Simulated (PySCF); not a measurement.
# HNO (nitroxyl) at wB97X/def2-TZVPPD

Aim: the energy change on altering one bond length of HNO (nitroxyl) at wB97X/def2-TZVPPD, from 2 runs. The job is set up through a Python script.

Program for the calculation: PySCF 2.14.0.

5 further runs of the same task are left out: 5 set aside as unsound or not needed. Runs told in other sessions of the task aren't counted.

**1. Starting point**

HNO has 3 atoms, charge 0, and is taken as a singlet. As SMILES, `N=O`. The coordinates come from a GFN2-xTB relaxation.

Bond lengths: N1–O2 1.201 Å, N1–H3 1.062 Å. Angles: O2–N1–H3 112.4°.

**2. A single-point energy at wB97X/def2-TZVPPD**

Contents of calc.py:

```python
# nitroxyl
from pyscf import gto, dft

mol = gto.M(
    atom=[
    ('N', (-0.275940, 0.297220, -0.114780)),
    ('O', (0.768580, 0.418030, 0.466150)),
    ('H', (-0.492640, -0.715240, -0.351380)),
],
    basis='def2-tzvppd',
    charge=0,
    verbose=3,
    max_memory=1860,
)

myscf = dft.RKS(mol, xc='wb97x')
myscf.grids.level = 5
myscf.conv_tol = 1e-10
myscf.kernel()
if not myscf.converged:
    myscf = myscf.newton().run(myscf.mo_coeff, myscf.mo_occ)

energy = myscf.e_tot
print('E(%s) = %.9f' % ('WB97X', energy))
```

The run is started by

```console
$ OMP_NUM_THREADS=1 python calc.py
```

The program printed:

```text
converged SCF energy = -130.495360619931
E(WB97X) = -130.495360620
```

Wall time 12 s (1 thread of Arm Neoverse V1, shared host); peak memory 0.44 GiB.

**3. The distorted shape**

Contents of run.py:

```python
from pyscf import gto, dft

mol = gto.M(
    atom='''
N   -0.210931   0.600954  -0.043801
O    0.833589   0.721764   0.537129
H   -0.492640  -0.715240  -0.351380
''',
    max_memory=1860,
    basis='def2-tzvppd',
    verbose=4,
    spin=0,
)

calc0 = dft.RKS(mol)
calc0.xc = 'wb97x'
calc0.grids.level = 5
calc0.conv_tol = 1e-10
calc0.kernel()
if not calc0.converged:
    calc0 = calc0.newton().run(calc0.mo_coeff, calc0.mo_occ)

etot = calc0.e_tot
print('E(%s) = %.9f' % ('WB97X', etot))
```

The run is started by

```console
$ OMP_NUM_THREADS=1 python run.py
```

The program printed:

```text
PySCF version 2.14.0

[INPUT] num. atoms = 3
[INPUT] num. electrons = 16
[INPUT] charge = 0
[INPUT] spin (= nelec alpha-beta = 2S) = 0
[INPUT] symmetry False subgroup None
[INPUT] Mole.unit = angstrom
[INPUT] Symbol           X                Y                Z      unit          X                Y                Z       unit  Magmom
[INPUT]  1 N     -0.210931000000   0.600954000000  -0.043801000000 AA   -0.398601821181   1.135638473462  -0.082771893982 Bohr   0.0
[INPUT]  2 O      0.833589000000   0.721764000000   0.537129000000 AA    1.575254910450   1.363936286571   1.015026703562 Bohr   0.0
[INPUT]  3 H     -0.492640000000  -0.715240000000  -0.351380000000 AA   -0.930954678006  -1.351607713334  -0.664011965650 Bohr   0.0

nuclear repulsion = 29.322289121986
number of shells = 34
number of NR pGTOs = 126
number of NR cGTOs = 94
basis = def2-tzvppd
ecp = {}

******** <class 'pyscf.dft.rks.RKS'> ********
method = RKS
initial guess = minao
damping factor = 0
level_shift factor = 0
DIIS = <class 'pyscf.scf.diis.CDIIS'>
diis_start_cycle = 1
diis_space = 8
diis_damp = 0
SCF conv_tol = 1e-10
SCF conv_tol_grad = None
SCF max_cycles = 50
direct_scf = True
direct_scf_tol = 1e-13
XC library pyscf.dft.libxc version 7.0.0
    S. Lehtola, C. Steigemann, M. J.T. Oliveira, and M. A.L. Marques.,  SoftwareX 7, 1–5 (2018)
XC functionals = wb97x
radial grids:
    Treutler-Ahlrichs [JCP 102, 346 (1995); DOI:10.1063/1.469408] (M4) radial grids

becke partition: Becke, JCP 88, 2547 (1988); DOI:10.1063/1.454033
pruning grids: <function nwchem_prune>
grids dens level: 5
symmetrized grids: False
atomic radii adjust function: <function treutler_atomic_radii_adjust>
small_rho_cutoff = 0
Set gradient conv threshold to 1e-05
Initial guess from minao.
tot grids = 108632
init E= -130.409062002667
  HOMO = -0.2233862523018  LUMO = -0.124321133587195  gap/eV = 2.69570
cycle= 1 E= -130.36744688823  delta_E= 0.0416  |g|= 0.707  |ddm|= 1.37
  HOMO = -0.321174022188728  LUMO = -0.0497745462913528  gap/eV = 7.38516
cycle= 2 E= -130.219755965655  delta_E= 0.148  |g|= 1.21  |ddm|= 0.762
  HOMO = -0.364147947537681  LUMO = -0.0387232727324118  gap/eV = 8.85526
cycle= 3 E= -130.463482165066  delta_E= -0.244  |g|= 0.0571  |ddm|= 0.453
  HOMO = -0.35268982186696  LUMO = -0.0183205977586951  gap/eV = 9.09865
cycle= 4 E= -130.46398734488  delta_E= -0.000505  |g|= 0.0232  |ddm|= 0.0414
  HOMO = -0.356295289014284  LUMO = -0.0219697747350693  gap/eV = 9.09746
cycle= 5 E= -130.464097933936  delta_E= -0.000111  |g|= 0.00748  |ddm|= 0.0166
  HOMO = -0.355317507597022  LUMO = -0.0200533330817407  gap/eV = 9.12300
cycle= 6 E= -130.464116383557  delta_E= -1.84e-05  |g|= 0.0017  |ddm|= 0.00775
  HOMO = -0.355455545230598  LUMO = -0.0202755422012544  gap/eV = 9.12071
cycle= 7 E= -130.464118633364  delta_E= -2.25e-06  |g|= 0.000366  |ddm|= 0.00447
  HOMO = -0.355463744363867  LUMO = -0.0202340814025845  gap/eV = 9.12206
cycle= 8 E= -130.464118742634  delta_E= -1.09e-07  |g|= 7.75e-05  |ddm|= 0.00125
  HOMO = -0.355461855179151  LUMO = -0.0202216544890206  gap/eV = 9.12235
cycle= 9 E= -130.464118747934  delta_E= -5.3e-09  |g|= 2.08e-05  |ddm|= 0.000275
  HOMO = -0.355462408593596  LUMO = -0.0202207018719065  gap/eV = 9.12239
cycle= 10 E= -130.464118748357  delta_E= -4.22e-10  |g|= 6.13e-06  |ddm|= 6.5e-05
  HOMO = -0.355461869969368  LUMO = -0.0202191015519446  gap/eV = 9.12242
cycle= 11 E= -130.464118748394  delta_E= -3.72e-11  |g|= 1.59e-06  |ddm|= 1.95e-05
  HOMO = -0.355461913718784  LUMO = -0.0202190933448207  gap/eV = 9.12242
Extra cycle  E= -130.464118748394  delta_E= -4.55e-13  |g|= 2.28e-06  |ddm|= 2.59e-06
converged SCF energy = -130.464118748394
E(WB97X) = -130.464118748
```

It took 12 s on 1 thread of Arm Neoverse V1, shared host; peak memory 0.44 GiB.

**4. Summary of results**

At wB97X/def2-TZVPPD:

```
                                                         quantity          value
                                        first shape: total energy  -130.49536 Eh
                                       first shape: dipole moment         1.77 D
                                         first shape: HOMO energy       -9.65 eV
                                         first shape: LUMO energy       -0.38 eV
                                       first shape: HOMO–LUMO gap        9.28 eV
                                    distorted shape: total energy  -130.46412 Eh
                                   distorted shape: dipole moment         0.98 D
                                     distorted shape: HOMO energy       -9.67 eV
                                     distorted shape: LUMO energy       -0.55 eV
                                   distorted shape: HOMO–LUMO gap        9.12 eV
energy change with the N1–H3 bond stretched from 1.062 to 1.381 Å       0.850 eV
```

With the N1–H3 bond stretched from 1.062 to 1.381 Å the energy rises by 0.85 eV (19.6 kcal/mol). The first shape isn't relaxed at this level, so the change isn't measured from a minimum.
